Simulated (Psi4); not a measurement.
**LiH (SMILES [LiH]), run twice**

Wanted: a structure relaxation of LiH, MP3/6-31+G* (Cartesian functions).

The calculation is run with Psi4 1.11.

4 further runs of the same task are left out: 4 set aside as unsound or not needed.

**Measured values to compare with.**

From Huber and Herzberg, Constants of Diatomic Molecules, for the gas: bond length 1.5957 Å.

The runs below are set against these values where they give the same quantity.

## 1. Starting point

LiH: 2 atoms, total charge 0, spin state singlet. As SMILES, `[LiH]`. Geometry: the measured bond length. The run starts from this shape.

Bond lengths: Li1–H2 1.596 Å.

## 2. The input as first written

job.dat

```
memory 1600 mb

molecule system {
  0 1
  Li
  H 1 1.5957
}

set {
  scf_type pk
  mp_type conv
  geom_maxiter 40
  scf_algo pk
}

E, wfn = optimize('mp3/6-31+G*', return_wfn=True)
```

Started as:

```sh
$ psi4 -i job.dat -o job.out -n 1
```

job.out:

```text
Psi4 1.11 release

Error: option SCF_ALGO is not contained in the list of available options.

Did you mean?

RuntimeError:
Fatal Error: SCF_ALGO is not a valid option.

Printing out the relevant lines from the Psithon --> Python processed input file:
    ""","system")
    core.IO.set_default_namespace("system")
    core.set_global_option("SCF_TYPE", "pk")
    core.set_global_option("MP_TYPE", "conv")
    core.set_global_option("GEOM_MAXITER", 40)
--> core.set_global_option("SCF_ALGO", "pk")
    E, wfn = optimize('mp3/6-31+G*', return_wfn=True)

!----------------------------------------------------------------------------------!
!                                                                                  !
! Fatal Error: SCF_ALGO is not a valid option.                                     !
!                                                                                  !
!----------------------------------------------------------------------------------!

    Psi4 run time: 0:00:00.07
```

Run time: 1.6 s. Hardware: 1 thread of AMD EPYC 7R43 (Zen 3), shared host; peak memory 0.13 GiB.

## 3. Diagnosis

The input was rejected.

The log says `Fatal Error: SCF_ALGO is not a valid option.`. The cause is that the input text is malformed or holds a word that the program doesn't know.

## 4. Try two

calc.inp

```
memory 1.6 GB

molecule {
  0 1
  Li
  H 1 1.5957
}

set scf_type pk
set mp_type conv
set geom_maxiter 40

energy_value = opt("mp3/6-31+G*")
```

Started as:

```sh
$ psi4 calc.inp calc.out -n 1
```

calc.out:

```text
[...]
  Running in c2v symmetry.
[...]
  Nuclear repulsion =    0.994881012727956
[...]
  Multiplicity = 1
[...]
  Nalpha       = 2
  Nbeta        = 2
[...]
    Number of basis functions: 21
[...]
   @RHF iter   1:    -7.96407206289438   -2.70369e-01   7.95256e-03 DIIS/ADIIS
[...]
	SCS-MP2 Total Energy (a.u.)        :    -7.99964570264674
	SOS-MP2 Total Energy (a.u.)        :    -8.00119317585781
[...]
   @RHF iter   7:    -7.98099978137303   -1.15463e-14   1.52763e-11 DIIS
[...]
    Orbital Energies [Eh]
    ---------------------
    Doubly Occupied:
       1A1    -2.453496     2A1    -0.297663
    Virtual:
       3A1    -0.007085     1B1     0.015671     1B2     0.015671
       4A1     0.028252     5A1     0.035797     2B2     0.072919
       2B1     0.072919     6A1     0.164933     7A1     0.235700
       3B2     0.238776     3B1     0.238776     8A1     0.352414
       4B2     0.572218     4B1     0.572218     1A2     0.578150
       9A1     0.578150    10A1     0.761046    11A1     1.268508
      12A1     1.408221
[...]
  @RHF Final Energy:    -7.98099978137303
   => Energetics <=
    Nuclear Repulsion Energy =              0.9669639145113756
    One-Electron Energy =                 -12.3936100019747926
    Two-Electron Energy =                   3.4456463060903859
    Total Energy =                         -7.9809997813730318
[...]
 Multipole Moments:
 ------------------------------------------------------------------------------------
     Multipole            Electronic (a.u.)      Nuclear  (a.u.)        Total (a.u.)
 ------------------------------------------------------------------------------------
 L = 1.  Multiply by 2.5417464519 to convert [e a0] to [Debye]
 Dipole X            :          0.0000000            0.0000000            0.0000000
 Dipole Y            :          0.0000000            0.0000000            0.0000000
 Dipole Z            :         -3.9039628            1.5437514           -2.3602114
 Magnitude           :                                                    2.3602114
[...]
	SOS-PI-MP2 Total Energy (a.u.)     :    -8.00299281754745
[...]
	MP2 Total Energy (a.u.)            :    -7.99676529090703
[...]
	SCS-MP3 Total Energy (a.u.)        :    -8.00093901213139
[...]
	MP3 Total Energy (a.u.)            :    -8.00104258784421
[...]
    Final optimized geometry and variables:
    Molecular point group: c2v
    Full point group: C_inf_v
    Geometry (in Angstrom), charge = 0, multiplicity = 1:
    LI
    H             1    1.641769
    Psi4 run time: 0:00:03.25
[...]
```

The script printed:

```text
Optimizer: Optimization complete!
```

Wall time 5.1 s (1 thread of AMD EPYC 7R43 (Zen 3), shared host); peak memory 0.21 GiB.

Step by step:

```
step  energy from the first frame kept (eV)  largest force (eV/Å)
   0                                 0.0000                0.3038
   1                                -0.0064                0.0761
   2                                -0.0068                0.0054
   3                                -0.0068                0.0004
```

After the run. Bond lengths: Li1–H2 1.642 Å.

## 5. Summary of results

Level: MP3/6-31+G* (Cartesian functions).

| quantity | value |
| --- | --- |
| total energy at the end | -8.00104 Eh |
| HOMO energy (Hartree–Fock orbitals) | -8.10 eV |
| LUMO energy (Hartree–Fock orbitals) | -0.19 eV |
| HOMO–LUMO gap (Hartree–Fock orbitals) | 7.91 eV |
| correlation energy | -20.0 mEh |
| bond length | 1.642 Å |

In words: The optimisation took 4 steps and changed the energy by -0.007 eV. The measured bond length is 1.596 Å (Huber and Herzberg, Constants of Diatomic Molecules); the computed value is 0.046 Å (2.9 %) too high.
